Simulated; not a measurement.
# SiH₅ (doublet): the correlation ladder at distance Si1–H5 along a hydrogen transfer = 1.575 Å, 6-31G, part 2 of 2

Gaussian basis; 6-31G, core rule «outside noble gas», up to 5 orbitals frozen. Earlier steps stand in the parts before.

### 9 CASSCF and MRCISD+Q, 3 electrons in 3 orbitals

File in.yaml:

```yaml
crystal:
  periodic: [false, false, false]
  atoms:
    - {symbol: Si, position_ang: [-0.089775, 0.000000, 0.000000]}
    - {symbol: H, position_ang: [-0.584647, 1.399708, 0.000000]}
    - {symbol: H, position_ang: [-0.584646, -0.699854, 1.212183]}
    - {symbol: H, position_ang: [-0.584647, -0.699854, -1.212183]}
    - {symbol: H, position_ang: [1.485225, 0.000000, 0.000000]}
    - {symbol: H, position_ang: [2.770225, 0.000000, 0.000000]}
basis:
  gaussian: {orbitals: 6-31G}
magnetization: {spin_polarized: false, initial_magnetization: 1}
correlation: {method: fic_mrcisd_q, electrons: outside_noble_gas, active_space: {window: {electrons: 3, orbitals: 3}}}
```

Command:

```sh
$ dft run in.yaml --threads 1 --pin off --events-out ev --progress --plain --max-ram 2393MiB
```

Log, cut to the lines that bear on the results:

```text
Functional definition: HF
  name "HF"
  cite "Fock, Z. Phys. 61, 126 (1930) doi:10.1007/BF01340294"
  parent pbe
[...]
300 factors; integrals over basis functions are off by at most 5.2e-4 eV
[...]
mean field -7936.29086770 eV, -291.6533099770 hartree, gradient 2.4e-6 eV, S^2 0.750000; 0 other end points of the search recorded, 0 dependent functions left out
reference -7936.29086770 eV, -291.6533099770 hartree; 10, 9 occupied and 13, 14 virtual orbitals, 300 factors
state -7936.77261567 eV, -291.6710138881 hartree
contracted CI cycle   1: correlation 0.00000000 eV, 0.0000000000 hartree, residual 9.47e0 eV
contracted CI cycle   2: correlation -1.88324014 eV, -0.0692077987 hartree, residual 1.63e0 eV
contracted CI cycle   3: correlation -1.94867494 eV, -0.0716124832 hartree, residual 4.46e-1 eV
contracted CI cycle   4: correlation -1.95276952 eV, -0.0717629562 hartree, residual 1.04e-1 eV
[...]
contracted CI cycle   5: correlation -2.01862658 eV, -0.0741831586 hartree, residual 7.51e-2 eV
contracted CI cycle   6: correlation -2.01878394 eV, -0.0741889416 hartree, residual 2.87e-2 eV
contracted CI cycle   7: correlation -2.01880293 eV, -0.0741896394 hartree, residual 1.05e-2 eV
contracted CI cycle   8: correlation -2.01880515 eV, -0.0741897210 hartree, residual 3.59e-3 eV
contracted CI cycle   9: correlation -2.01880541 eV, -0.0741897305 hartree, residual 1.19e-3 eV
state -7936.69842281 eV, -291.6682873508 hartree; corrected -7938.83401073 eV, -291.7467687593 hartree
state -7936.69842281 eV, -291.6682873508 hartree; corrected -7938.83401073 eV, -291.7467687593 hartree
the orbitals are reached from a further start. From the first start the search ends at -7936.77260685 eV, -291.6710135639 hartree
WARN: the results are in doubt because another end's mean lies 0.074 eV lower, and its corrected mean 0.010 eV higher
Total energy: -7938.83401073 eV, -291.7467687593 hartree
In doubt: another end's mean lies 0.074 eV lower, and its corrected mean 0.010 eV higher
```

Wall time 0.39 s (1 thread of Intel Xeon 6975P-C, shared host).

From the report: 9 determinants; active occupations 1.98, 1.00, 0.02. The program marks this result as in doubt; its last lines say why.

### 10 CASSCF and NEVPT2, 3 electrons in 3 orbitals

Changes to in.yaml since step 9:

```diff
@@ -12,2 +12,2 @@
 magnetization: {spin_polarized: false, initial_magnetization: 1}
-correlation: {method: fic_mrcisd_q, electrons: outside_noble_gas, active_space: {window: {electrons: 3, orbitals: 3}}}
+correlation: {method: sc_nevpt2, electrons: outside_noble_gas, active_space: {window: {electrons: 3, orbitals: 3}}}
```

Launched as before.

Log, cut to the lines that bear on the results:

```text
Functional definition: HF
  name "HF"
  cite "Fock, Z. Phys. 61, 126 (1930) doi:10.1007/BF01340294"
  parent pbe
[...]
300 factors; integrals over basis functions are off by at most 5.2e-4 eV
[...]
mean field -7936.29086770 eV, -291.6533099770 hartree, gradient 2.4e-6 eV, S^2 0.750000; 0 other end points of the search recorded, 0 dependent functions left out
reference -7936.29086770 eV, -291.6533099770 hartree; 10, 9 occupied and 13, 14 virtual orbitals, 300 factors
state -7936.77261567 eV, -291.6710138881 hartree
state -7936.77261567 eV, -291.6710138881 hartree; corrected -7938.23471458 eV, -291.7247450319 hartree
state -7936.69842281 eV, -291.6682873508 hartree
state -7936.69842281 eV, -291.6682873508 hartree; corrected -7938.17321805 eV, -291.7224850762 hartree
state -7936.77261567 eV, -291.6710138881 hartree; corrected -7938.23471458 eV, -291.7247450319 hartree
Total energy: -7938.23471458 eV, -291.7247450319 hartree
```

Wall time 0.21 s (1 thread of Intel Xeon 6975P-C, shared host).

From the report: 9 determinants; active occupations 1.97, 1.00, 0.03.

### 11 CASSCF and MRCISD+Q, 9 electrons in 9 orbitals

Changes to in.yaml since step 10:

```diff
@@ -12,2 +12,2 @@
 magnetization: {spin_polarized: false, initial_magnetization: 1}
-correlation: {method: sc_nevpt2, electrons: outside_noble_gas, active_space: {window: {electrons: 3, orbitals: 3}}}
+correlation: {method: fic_mrcisd_q, electrons: outside_noble_gas, active_space: {window: {electrons: 9, orbitals: 9}, shells: [{species: H, l: s, shell: 1}, {species: Si, l: s, shell: 3}, {species: Si, l: p, shell: 3}]}}
```

Same command.

Log, cut to the lines that bear on the results:

```text
Functional definition: HF
  name "HF"
  cite "Fock, Z. Phys. 61, 126 (1930) doi:10.1007/BF01340294"
  parent pbe
[...]
506 factors; integrals over basis functions are off by at most 5.3e-8 eV
[...]
mean field -7936.29102510 eV, -291.6533157610 hartree, gradient 2.4e-6 eV, S^2 0.750000; 0 other end points of the search recorded, 0 dependent functions left out
reference -7936.29102510 eV, -291.6533157610 hartree; 10, 9 occupied and 13, 14 virtual orbitals, 506 factors
state -7938.13782523 eV, -291.7211844141 hartree
contracted CI cycle   1: correlation 0.00000000 eV, 0.0000000000 hartree, residual 5.62e0 eV
contracted CI cycle   2: correlation -0.62555601 eV, -0.0229887594 hartree, residual 1.41e0 eV
contracted CI cycle   3: correlation -0.66159199 eV, -0.0243130573 hartree, residual 2.91e-1 eV
contracted CI cycle   4: correlation -0.66318986 eV, -0.0243717778 hartree, residual 8.03e-2 eV
contracted CI cycle   5: correlation -0.66329308 eV, -0.0243755710 hartree, residual 1.68e-2 eV
contracted CI cycle   6: correlation -0.66329811 eV, -0.0243757558 hartree, residual 3.79e-3 eV
contracted CI cycle   7: correlation -0.66329836 eV, -0.0243757652 hartree, residual 8.27e-4 eV
state -7938.13782523 eV, -291.7211844141 hartree; corrected -7938.81154716 eV, -291.7459432385 hartree
Total energy: -7938.81154716 eV, -291.7459432385 hartree
Checks for a lower state left out: starts, orbital_swaps
```

It took 2.8 s on 1 thread of Intel Xeon 6975P-C, shared host; peak memory 0.32 GiB.

From the report: 8,036 determinants; active occupations 1.98, 1.97, 1.97, 1.97, 1.00, 0.03, 0.03, 0.02, 0.02.

### 12 CASSCF and NEVPT2, 9 electrons in 9 orbitals

Changes to in.yaml since step 11:

```diff
@@ -12,2 +12,2 @@
 magnetization: {spin_polarized: false, initial_magnetization: 1}
-correlation: {method: fic_mrcisd_q, electrons: outside_noble_gas, active_space: {window: {electrons: 9, orbitals: 9}, shells: [{species: H, l: s, shell: 1}, {species: Si, l: s, shell: 3}, {species: Si, l: p, shell: 3}]}}
+correlation: {method: sc_nevpt2, electrons: outside_noble_gas, active_space: {window: {electrons: 9, orbitals: 9}, shells: [{species: H, l: s, shell: 1}, {species: Si, l: s, shell: 3}, {species: Si, l: p, shell: 3}]}}
```

The command is unchanged.

Log:

```text
Functional definition: HF
  name "HF"
  cite "Fock, Z. Phys. 61, 126 (1930) doi:10.1007/BF01340294"
  parent pbe
  exchange = exact_x
  correlation = 0
506 factors; integrals over basis functions are off by at most 5.3e-8 eV
mean field evaluation 1: about -7935.4396 eV, gradient 8.1e0 eV
mean field evaluation 2: about -7935.4435 eV, gradient 8.1e0 eV
mean field evaluation 4: about -7936.2679 eV, gradient 9.5e-1 eV
mean field evaluation 8: about -7936.2910 eV, gradient 8.0e-3 eV
mean field -7936.29102510 eV, -291.6533157610 hartree, gradient 2.4e-6 eV, S^2 0.750000; 0 other end points of the search recorded, 0 dependent functions left out
reference -7936.29102510 eV, -291.6533157610 hartree; 10, 9 occupied and 13, 14 virtual orbitals, 506 factors
state -7938.13782523 eV, -291.7211844141 hartree
state -7938.13782523 eV, -291.7211844141 hartree; corrected -7938.63719277 eV, -291.7395358328 hartree
Total energy: -7938.63719277 eV, -291.7395358328 hartree
Checks for a lower state left out: starts, orbital_swaps
```

Run time: 1.7 s. Hardware: 1 thread of Intel Xeon 6975P-C, shared host.

From the report: 8,036 determinants; active occupations 1.98, 1.97, 1.97, 1.97, 1.00, 0.03, 0.03, 0.02, 0.02.

### 13 How many determinants matter

Natural occupations of the CASSCF valence state about the gap (report; correlated orbitals 1 to 9): 1.984, 1.971, 1.971, 1.967, 1.000, 0.034, 0.026, 0.023, 0.023. The count of effectively unpaired electrons, Σ n²(2 − n)², is 1.02; a single determinant of this spin has 1.

### 14 All levels against the top one

The yardstick is UCCSDT(Q), where the cluster series has nearly closed. Rows without a time come out of other runs: HF, MP2 and CCSD of CCSD(T), CCSDT of CCSDT(Q), CASSCF and MRCISD of the multireference runs. The times of RCCSD(T), UCCSD(T) include forces.

Differences are taken before rounding.

| method | energy from the lowest RHF (meV) | from UCCSDT(Q) (meV) | time |
| --- | --- | --- | --- |
| RHF | 0.0 | +2535.2 |  |
| UHF | -84.6 | +2450.6 |  |
| RMP2 | -1789.6 | +745.6 |  |
| UMP2 | -1808.1 | +727.1 |  |
| CISD | -2389.9 | +145.4 | 0.27 s |
| RCCSD | -2497.5 | +37.8 |  |
| UCCSD | -2498.1 | +37.2 |  |
| RCCSD(T) | -2524.1 | +11.1 | 0.42 s |
| UCCSD(T) | -2524.2 | +11.0 | 0.42 s |
| BCCD(T) | -2524.4 | +10.9 | 0.39 s |
| RCCSDT | -2534.3 | +0.9 |  |
| UCCSDT | -2534.4 | +0.9 |  |
| RCCSDT(Q) | -2535.2 | 0.0 | 2 s |
| UCCSDT(Q) | -2535.2 | 0 | 1.8 s |
| CASSCF pair | -481.7 | +2053.5 |  |
| NEVPT2 pair | -1943.8 | +591.4 | 0.21 s |
| CASSCF valence | -1847.0 | +688.3 |  |
| NEVPT2 valence | -2346.3 | +188.9 | 1.7 s |
| MRCISD valence | -2510.3 | +25.0 |  |
| MRCISD+Q valence | -2520.7 | +14.5 | 2.8 s |

Among the levels timed on like hardware and quicker than the yardstick, those that no quicker one beats, quickest first: NEVPT2 pair (0.21 s, +591.4 meV); CISD (0.27 s, +145.4 meV); BCCD(T) (0.39 s, +10.9 meV). Runs this short are mostly start-up, so their order is noise.

Not comparable, so not listed: CASSCF and MRCISD+Q, 3 electrons in 3 orbitals (they don't share determinant, frozen orbitals or solution with the rows shown, or repeat one).

### 15 What came out

What follows sums up all 2 parts.

```
                         quantity                                                                                                   value
   UCCSDT(Q) below the RHF energy                                                                                              -2.5352 eV
              RMP2 from UCCSDT(Q)                                                                                              +745.6 meV
              UMP2 from UCCSDT(Q)                                                                                              +727.1 meV
             RCCSD from UCCSDT(Q)                                                                                               +37.8 meV
          RCCSD(T) from UCCSDT(Q)                                                                                               +11.1 meV
          UCCSD(T) from UCCSDT(Q)                                                                                               +11.0 meV
         RCCSDT(Q) from UCCSDT(Q)                                                                                                 0.0 meV
       NEVPT2 pair from UCCSDT(Q)                                                                                              +591.4 meV
    NEVPT2 valence from UCCSDT(Q)                                                                                              +188.9 meV
  MRCISD+Q valence from UCCSDT(Q)                                                                                               +14.5 meV
levels within 1 kcal/mol (43 meV)  RCCSD, UCCSD, RCCSD(T), UCCSD(T), BCCD(T), RCCSDT, UCCSDT, RCCSDT(Q), MRCISD valence, MRCISD+Q valence
                    T1 diagnostic                                                                                                   0.021
   effectively unpaired electrons                                                                                                    1.02
```

What this shows: RCCSD(T) misses by +11.1 meV, 0.4 % of the correlation energy. One determinant dominates. Of the multireference levels listed MRCISD+Q valence comes nearest in total energy (+14.5 meV), which doesn't show that its space is the better one. These misses are within one basis, not against nature; the frozen cores of restricted and unrestricted runs differ, which can shift their rows.
